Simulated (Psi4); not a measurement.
# UB3LYP/6-31G(d) (spherical functions) run of NO2 (SMILES [O]N=O)

What is the vertical doublet–quartet gap of NO2 at UB3LYP/6-31G* (spherical functions)? 

The calculation is run with Psi4 1.11.

4 further runs of the same task are left out: 4 that didn't finish.

**Experimental background.**

NIST CCCBDB quotes, for the gas: dipole moment 0.32 D.

The results are compared with them further down.

**1. The molecule**

NO2 has 3 atoms, charge 0, and is taken as a doublet. SMILES: `[O]N=O`. Geometry: relaxed at PBE0-D4/def2-TZVP.

Bond lengths: O1–N2 1.183 Å, N2–O3 1.183 Å. Angles: O1–N2–O3 134.8°.

**2. The energy at UB3LYP/6-31G(d) (spherical functions)**

Contents of job.inp:

```
memory 2200 mb

molecule {
  0 2
  O      0.209760    -1.082190     0.000620
  N     -0.265470    -0.009110    -0.145890
  O      0.055690     1.091300     0.145270
  units angstrom
  symmetry c1
  no_reorient
  no_com
}

set {
  basis                6-31G*
  reference            uks
  puream               true
  e_convergence        1e-09
  d_convergence        1e-08
  scf_type             pk
  dft_radial_points    99
  dft_spherical_points 590
  maxiter              100
}

e_tot = energy('b3lyp')
print_variables()
```

Run with:

```sh
$ psi4 -i job.inp -o job.out -n 1
```

job.out:

```text
[...]
  Running in c1 symmetry.
[...]
  Nuclear repulsion =   65.620562169471697
[...]
  Multiplicity = 2
[...]
  Nalpha       = 12
  Nbeta        = 11
[...]
    Number of basis functions: 42
[...]
   @UKS iter   1:  -204.98793412062312   -1.09569e-01   1.13743e-02 ADIIS/DIIS
[...]
   @UKS iter  12:  -205.06694559701447   -4.26326e-13   3.43530e-09 DIIS
[...]
   @S^2 Observed:                7.530154294E-01
[...]
    Orbital Energies [Eh]
    ---------------------
    Alpha Occupied:
       1A    -19.257002     2A    -19.256958     3A    -14.579014
       4A     -1.296515     5A     -1.148229     6A     -0.671626
       7A     -0.582195     8A     -0.573738     9A     -0.571958
      10A     -0.381300    11A     -0.377662    12A     -0.277339
    Alpha Virtual:
      13A     -0.078198    14A      0.234303    15A      0.394114
      16A      0.593483    17A      0.608910    18A      0.609676
      19A      0.651533    20A      0.804010    21A      0.852374
      22A      0.880467    23A      0.895333    24A      0.941838
      25A      0.951135    26A      1.350487    27A      1.383351
[...]
  @UKS Final Energy:  -205.06694559701447
   => Energetics <=
    Nuclear Repulsion Energy =             65.6205621694716967
    One-Electron Energy =                -410.0089633780497707
    Two-Electron Energy =                 158.7107476384115330
    DFT Exchange-Correlation Energy =     -19.3892920268478939
    Empirical Dispersion Energy =           0.0000000000000000
    VV10 Nonlocal Energy =                  0.0000000000000000
    Total Energy =                       -205.0669455970144668
[...]
 Multipole Moments:
 ------------------------------------------------------------------------------------
     Multipole            Electronic (a.u.)      Nuclear  (a.u.)        Total (a.u.)
 ------------------------------------------------------------------------------------
 L = 1.  Multiply by 2.5417464519 to convert [e a0] to [Debye]
 Dipole X            :         -0.6121103            0.5013632           -0.1107470
 Dipole Y            :         -0.0210238            0.0172154           -0.0038084
 Dipole Z            :         -0.3365559            0.2756921           -0.0608638
 Magnitude           :                                                    0.1264271
[...]
```

It took 9.3 s on 1 thread of Intel Xeon Platinum 8259CL at 2.50GHz (Skylake/Cascade Lake), shared host; peak memory 0.4 GiB.

**3. The quartet, same level**

Contents of job.json:

```json
{
  "schema_name": "qcschema_input",
  "schema_version": 1,
  "molecule": {
    "schema_name": "qcschema_molecule",
    "schema_version": 2,
    "symbols": ["O", "N", "O"],
    "geometry": [0.39638895, -2.04504271, 0.00117163, -0.50166559, -0.0172154, -0.27569214, 0.10523885, 2.06225812, 0.27452051],
    "molecular_charge": 0,
    "molecular_multiplicity": 4,
    "fix_symmetry": "c1"
  },
  "driver": "energy",
  "model": {
    "method": "b3lyp",
    "basis": "6-31G*"
  },
  "keywords": {
    "reference": "uks",
    "puream": true,
    "e_convergence": 1e-09,
    "d_convergence": 1e-08,
    "scf_type": "pk",
    "dft_radial_points": 99,
    "dft_spherical_points": 590,
    "maxiter": 100,
    "scf_properties": ["DIPOLE", "MULLIKEN_CHARGES", "LOWDIN_CHARGES"]
  }
}
```

Run with:

```sh
$ psi4 --qcschema job.json -n 1 --memory 2200MB
```

stdout, cut to the lines that bear on the results:

```text
[...]
  Running in c1 symmetry.
[...]
  Nuclear repulsion =   65.620562330016966
[...]
  Multiplicity = 4
[...]
  Nalpha       = 13
  Nbeta        = 10
[...]
    Number of basis functions: 42
[...]
   @UKS iter   1:  -204.86906377622324    9.30167e-03   6.34931e-03 DIIS/ADIIS
[...]
   @UKS iter  12:  -204.90117539799124   -3.12639e-13   4.22828e-09 DIIS
[...]
   @S^2 Observed:                3.758383491E+00
[...]
  @UKS Final Energy:  -204.90117539799124
   => Energetics <=
    Nuclear Repulsion Energy =             65.6205623300169663
    One-Electron Energy =                -409.9797985006828753
    Two-Electron Energy =                 158.9146295929420205
    DFT Exchange-Correlation Energy =     -19.4565688202673677
    Empirical Dispersion Energy =           0.0000000000000000
    VV10 Nonlocal Energy =                  0.0000000000000000
    Total Energy =                       -204.9011753979912385
[...]
 Multipole Moments:
 ------------------------------------------------------------------------------------
     Multipole            Electronic (a.u.)      Nuclear  (a.u.)        Total (a.u.)
 ------------------------------------------------------------------------------------
 L = 1.  Multiply by 2.5417464519 to convert [e a0] to [Debye]
 Dipole X            :         -0.0211853            0.0022473           -0.0189380
 Dipole Y            :         -0.0006370            0.0000679           -0.0005691
 Dipole Z            :         -0.0000000           -0.0000000           -0.0000000
 Magnitude           :                                                    0.0189465
[...]
  Mulliken Charges: (a.u.)
   Center  Symbol    Alpha    Beta     Spin     Total
       1     O     4.56474  3.60147  0.96327 -0.16620
       2     N     3.87053  2.79707  1.07346  0.33240
       3     O     4.56474  3.60146  0.96327 -0.16620
   Total alpha = 13.00000, Total beta = 10.00000, Total charge =  0.00000
  Lowdin Charges: (a.u.)
   Center  Symbol    Alpha    Beta     Spin     Total
       1     O     4.48947  3.50583  0.98365  0.00470
       2     N     4.02105  2.98835  1.03270 -0.00940
       3     O     4.48948  3.50582  0.98365  0.00470
[...]
```

The result, in JSON:

```text
{
 "driver": "energy",
 "model": {
  "method": "b3lyp",
  "basis": "6-31G*"
 },
 "success": true,
 "return_result": -204.90117539799124,
 "properties": {
  "calcinfo_nbasis": 42,
  "calcinfo_nmo": 42,
  "calcinfo_nalpha": 13,
  "calcinfo_nbeta": 10,
  "calcinfo_natom": 3,
  "nuclear_repulsion_energy": 65.62056233001697,
  "return_energy": -204.90117539799124,
  "scf_one_electron_energy": -409.9797985006829,
  "scf_two_electron_energy": 158.91462959294202,
  "scf_xc_energy": -19.456568820267368,
  "scf_dipole_moment": [-0.01893798421259557, -0.0005691117208911217, -1.8129454258051127e-15],
  "scf_total_energy": -204.90117539799124,
  "scf_iterations": 12
 }
}
```

Run time: 9.3 s. Hardware: 1 thread of Intel Xeon Platinum 8259CL at 2.50GHz (Skylake/Cascade Lake), shared host; peak memory 0.41 GiB.

**4. Summary of results**

At UB3LYP/6-31G* (spherical functions):

| quantity | value |
| --- | --- |
| doublet: total energy | -205.06695 Eh |
| doublet: dipole moment | 0.32 D |
| doublet: HOMO energy (highest over α and β) | -7.55 eV |
| doublet: LUMO energy (lowest over α and β) | -3.58 eV |
| doublet: ⟨S²⟩ | 0.753 |
| quartet: total energy | -204.90118 Eh |
| quartet: dipole moment | 0.05 D |
| quartet: HOMO energy (highest over α and β) | -4.62 eV |
| quartet: ⟨S²⟩ | 3.758 |
| vertical energy of the quartet above the doublet | 4.511 eV |

In words: At this shape the quartet lies 4.51 eV (435 kJ/mol) above the doublet. The measured dipole moment is 0.32 D (NIST CCCBDB); the computed value is within 0.01 D. Mulliken charges (quartet) run from -0.17 on O1 to +0.33 on N2.
